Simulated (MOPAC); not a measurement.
# CH2N2 (cyanamide): AM1

Aim: the adiabatic ionisation energy of CH2N2 (cyanamide) at AM1, from 2 runs. 

Program for the calculation: MOPAC 23.2.5.

2 further runs of the same task are left out: 1 that didn't finish, 1 set aside as unsound or not needed.

**What was measured.**

From NIST CCCBDB, for the gas: dipole moment 4.32 D.

How close the calculation comes is told below.

### Step 1. The molecule

CH2N2 has 5 atoms, charge 0, and is taken as a singlet. As SMILES, `N#CN`. All atoms were displaced at random from a relaxed shape. The run starts from this shape.

Bond lengths: N1–C2 1.153 Å, C2–N3 1.337 Å, N3–H4 1.015 Å, N3–H5 1.014 Å. Angles: N1–C2–N3 178.7°, C2–N3–H4 115.0°, C2–N3–H5 114.6°, H4–N3–H5 115.0°.

### Step 2. A structure relaxation at AM1

run.mop

```
AM1 DISP EF GNORM=0.01 CYCLES=300 GRADIENTS SINGLET MULLIK THREADS=1 AUX(PRECISION=6)
CH2N2
N#CN
N      0.453659    -1.261848     1.345738
C      0.223029    -0.530185     0.484570
N     -0.014733     0.315240    -0.522967
H     -0.916166     0.201314    -0.975569
H      0.254386     1.275368    -0.341260
```

Launch:

```sh
$ mopac run.mop
```

run.out:

```text
MOPAC v23.2.5
AM1 CALCULATION RESULTS
[...]
 *  GNORM      - EXIT WHEN GRADIENT NORM DROPS BELOW 0.010
[...]
           Empirical Formula: C H2 N2  =     5 atoms
      MOLECULAR POINT GROUP   :   Cs
[...]
 CYCLE:     1 TIME:   0.008 TIME LEFT:  2.00D  GRAD.:    85.047 HEAT:  31.04071
[...]
 CYCLE:    25 TIME:   0.000 TIME LEFT:  2.00D  GRAD.:     0.069 HEAT:  29.62030
[...]
     SCF FIELD WAS ACHIEVED
[...]
                              SUM =         29.62030 KCAL/MOL = FINAL HEAT OF FORMATION
          TOTAL ENERGY            =       -568.86917 EV
          ELECTRONIC ENERGY       =      -1275.24822 EV
          CORE-CORE REPULSION     =        706.37905 EV
          COSMO AREA              =         76.00 SQUARE ANGSTROMS
          COSMO VOLUME            =         57.24 CUBIC ANGSTROMS
          GRADIENT NORM           =          0.06894          =       0.03083 PER ATOM
          IONIZATION POTENTIAL    =         10.793883 EV
          HOMO LUMO ENERGIES (EV) =        -10.794  1.620
          NO. OF FILLED LEVELS    =          8
          MOLECULAR WEIGHT        =         42.0402         POINT GROUP:  Cs
[...]
                             CARTESIAN COORDINATES
   1    N        0.460570445    -1.279004627     1.352393830
   2    C        0.210257846    -0.517768155     0.500330306
   3    N       -0.000547592     0.318360822    -0.554497483
   4    H       -0.917774680     0.216100484    -0.943282327
   5    H        0.221435686     1.270041040    -0.335223372
           Empirical Formula: C H2 N2  =     5 atoms
      MOLECULAR POINT GROUP   :   Cs
[...]
              NET ATOMIC CHARGES AND DIPOLE CONTRIBUTIONS
  ATOM NO.   TYPE          CHARGE      No. of ELECS.   s-Pop       p-Pop
    1          N          -0.064942        5.0649     1.83318     3.23176
    2          C          -0.084149        4.0841     1.26981     2.81433
    3          N          -0.252787        5.2528     1.52378     3.72901
    4          H           0.200943        0.7991     0.79906
    5          H           0.200934        0.7991     0.79907
 DIPOLE           X         Y         Z       TOTAL
 POINT-CHG.    -0.900     1.656    -1.185     2.226
 HYBRID        -0.796     0.937    -0.133     1.236
 SUM           -1.696     2.593    -1.318     3.367
[...]
 * JOB ENDED NORMALLY *
[...]
```

Wall time 0.06 s (1 thread of Arm Neoverse N1, shared host).

The path in brief:

| step | energy from the first frame kept (eV) | largest force (eV/Å) |
| --- | --- | --- |
| 0 | 0.0000 | 2.6353 |
| 1 | -0.0347 | 2.0302 |
| 2 | -0.0391 | 1.6927 |
| 3 | -0.0562 | 0.4241 |
| 4 | -0.0581 | 0.2239 |
| 5 | -0.0600 | 0.1766 |
| 6 | -0.0608 | 0.1601 |
| 7 | -0.0612 | 0.0774 |
| 8 | -0.0615 | 0.0461 |
| 9 | -0.0615 | 0.0311 |
| 10 | -0.0616 | 0.0087 |
| 11 | -0.0616 | 0.0134 |
| 12 | -0.0616 | 0.0103 |
| 13 | -0.0616 | 0.0032 |
| 14 | -0.0616 | 0.0025 |
| 15 | -0.0616 | 0.0022 |
| 16 | -0.0616 | 0.0023 |
| 17 | -0.0616 | 0.0022 |
| 18 | -0.0616 | 0.0022 |
| 19 | -0.0616 | 0.0022 |
| 20 | -0.0616 | 0.0022 |
| 21 | -0.0616 | 0.0023 |
| 22 | -0.0616 | 0.0023 |
| 23 | -0.0616 | 0.0022 |
| 24 | -0.0616 | 0.0023 |

After the run. Bond lengths: N1–C2 1.170 Å, C2–N3 1.362 Å, N3–H4 1.001 Å, N3–H5 1.002 Å. Angles: N1–C2–N3 175.2°, C2–N3–H4 112.3°, C2–N3–H5 112.3°, H4–N3–H5 112.6°.

### Step 3. The doublet cation: a structure relaxation at AM1

calc.mop

```
AM1 UHF CYCLES=300 CHARGE=1 DISP GNORM=0.05 AUX(PRECISION=6) THREADS=1
CH2N2, AM1

N      0.460570 1    -1.279005 1     1.352394 1
C      0.210258 1    -0.517768 1     0.500330 1
N     -0.000548 1     0.318361 1    -0.554497 1
H     -0.917775 1     0.216100 1    -0.943282 1
H      0.221436 1     1.270041 1    -0.335223 1
```

Launch:

```sh
$ mopac calc.mop
```

calc.out:

```text
MOPAC v23.2.5
AM1 CALCULATION RESULTS
[...]
 *  GNORM      - EXIT WHEN GRADIENT NORM DROPS BELOW 0.050
[...]
           Empirical Formula: C H2 N2  =     5 atoms
      MOLECULAR POINT GROUP   :   Cs
[...]
 CYCLE:     1 TIME:   0.000 TIME LEFT:  2.00D  GRAD.:   139.243 HEAT:  269.0289
[...]
 CYCLE:    27 TIME:   0.000 TIME LEFT:  2.00D  GRAD.:     0.068 HEAT:  257.8342
[...]
     SCF FIELD WAS ACHIEVED
[...]
                              SUM =        257.83424 KCAL/MOL = FINAL HEAT OF FORMATION
          TOTAL ENERGY            =       -558.97288 EV
          ELECTRONIC ENERGY       =      -1262.73168 EV
          CORE-CORE REPULSION     =        703.75880 EV
          COSMO AREA              =         76.07 SQUARE ANGSTROMS
          COSMO VOLUME            =         57.14 CUBIC ANGSTROMS
          GRADIENT NORM           =          0.06756          =       0.03022 PER ATOM
          IONIZATION POTENTIAL    =         19.253747 EV
          ALPHA SOMO LUMO (EV)    =        -19.254 -6.315
          BETA  SOMO LUMO (EV)    =        -19.620 -9.322
          NO. OF ALPHA ELECTRONS  =          8
          NO. OF BETA  ELECTRONS  =          7
          MOLECULAR WEIGHT        =         42.0402         POINT GROUP:  C2v
[...]
                             CARTESIAN COORDINATES
   1    N        0.482847714    -1.302272525     1.350733570
   2    C        0.208173097    -0.511288802     0.493118481
   3    N       -0.094458031     0.360573003    -0.451628446
   4    H       -0.818701244     0.143752586    -1.131148422
   5    H        0.396594497     1.249399408    -0.499751204
           Empirical Formula: C H2 N2  =     5 atoms
      MOLECULAR POINT GROUP   :   C2v
[...]
              NET ATOMIC CHARGES AND DIPOLE CONTRIBUTIONS
  ATOM NO.   TYPE          CHARGE      No. of ELECS.   s-Pop       p-Pop
    1          N           0.320060        4.6799     1.85384     2.82610
    2          C          -0.075422        4.0754     1.25270     2.82272
    3          N           0.090136        4.9099     1.44396     3.46590
    4          H           0.332612        0.6674     0.66739
    5          H           0.332615        0.6674     0.66739
 DIPOLE           X         Y         Z       TOTAL
 POINT-CHG.    -0.907     2.613    -2.831     3.958
 HYBRID        -0.252     0.725    -0.786     1.099
 SUM           -1.159     3.338    -3.617     5.057
[...]
                    (S**2)  =    0.831564
[...]
 * JOB ENDED NORMALLY *
[...]
```

Wall time 0.06 s (1 thread of Arm Neoverse N1, shared host).

Steps, from the record of the run:

| step | energy from the first frame kept (eV) | largest force (eV/Å) |
| --- | --- | --- |
| 0 | 0.0000 | 3.7094 |
| 2 | -0.2351 | 2.0599 |
| 4 | -0.4207 | 0.9017 |
| 6 | -0.4707 | 0.6709 |
| 8 | -0.4829 | 0.1491 |
| 10 | -0.4849 | 0.0935 |
| 12 | -0.4854 | 0.0102 |
| 14 | -0.4854 | 0.0044 |
| 16 | -0.4854 | 0.0023 |
| 18 | -0.4854 | 0.0022 |
| 20 | -0.4854 | 0.0025 |
| 22 | -0.4854 | 0.0023 |
| 24 | -0.4854 | 0.0023 |
| 26 | -0.4854 | 0.0023 |

After the run. Bond lengths: N1–C2 1.199 Å, C2–N3 1.321 Å, N3–H4 1.017 Å, N3–H5 1.017 Å. Angles: N1–C2–N3 180.0°, C2–N3–H4 120.0°, C2–N3–H5 120.0°, H4–N3–H5 119.9°.

### Step 4. Summary of results

Level: AM1.

| quantity | value |
| --- | --- |
| run 1, AM1: total energy at the end | -20.90556 Eh |
| run 1, AM1: dipole moment | 3.37 D |
| run 1, AM1: HOMO energy | -10.79 eV |
| run 1, AM1: LUMO energy | 1.62 eV |
| run 1, AM1: HOMO–LUMO gap | 12.41 eV |
| run 1, AM1: heat of formation | 29.6 kcal/mol |
| doublet cation: total energy at the end | -20.54187 Eh |
| doublet cation: HOMO energy (over α and β) | -19.25 eV |
| doublet cation: LUMO energy (over α and β) | -9.32 eV |
| doublet cation: heat of formation | 257.8 kcal/mol |
| doublet cation: ⟨S²⟩ | 0.832 |
| adiabatic ionisation energy (to the doublet cation, no zero-point term) | 9.896 eV |

In words: The adiabatic ionisation energy (to the doublet cation, no zero-point term) is 9.90 eV (955 kJ/mol). The optimisation (run 1, AM1) took 24 steps and changed the energy by -0.062 eV. Mulliken charges (run 1, AM1) run from -0.39 on N3 to +0.26 on H4. Experiment gives 4.32 D for the dipole moment (NIST CCCBDB), so the computed value is 0.95 D (22 %) too low. The optimisation (doublet cation) took 26 steps and changed the energy by -0.485 eV.
